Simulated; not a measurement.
# 1T (CdI2-type) SnSe₂

These are RPBE (plane waves, PAW) values and carry that method's errors.

Run with plane-wave cutoff 520 eV, 12×12×6 k mesh (along the axes of the cell as run), Fermi–Dirac smearing 0.01 eV, scalar-relativistic PAW data made under PBE.

Cell (relaxed at this level):

```yaml
crystal:
  lattice:
    - [1.95620, -3.38823, 0.00000]
    - [1.95620, 3.38823, 0.00000]
    - [0.00000, 0.00000, 8.32988]
  atoms:
    - { symbol: Sn, position: [0.00000, 0.00000, 0.00000] }
    - { symbol: Se, position: [0.33333, 0.66667, 0.19176] }
    - { symbol: Se, position: [0.66667, 0.33333, 0.80824] }
```

```json
{
 "band_gap": "0.84 eV",
 "smallest_direct_gap_on_the_k_points_sampled": "1.13 eV",
 "direct gap at Γ": "1.43 eV"
}
```

Measured, for comparison: band gap 0.98 eV (temperature not stated, not corrected to a static lattice, indirect, our sources range from 0.98 to 1.06; as tabulated in Gonzalez and Oleynik (2016), arXiv:1609.04381).

Note: for a layered or molecular solid the relaxed cell lies over 5 % above the published volume, where the minimum can be shallow; the cell comes from a level without a dispersion term, which matters for the spacing of layers, chains or molecules.

Spin–orbit coupling is not included.

Computing time: roughly 13 core-minutes.
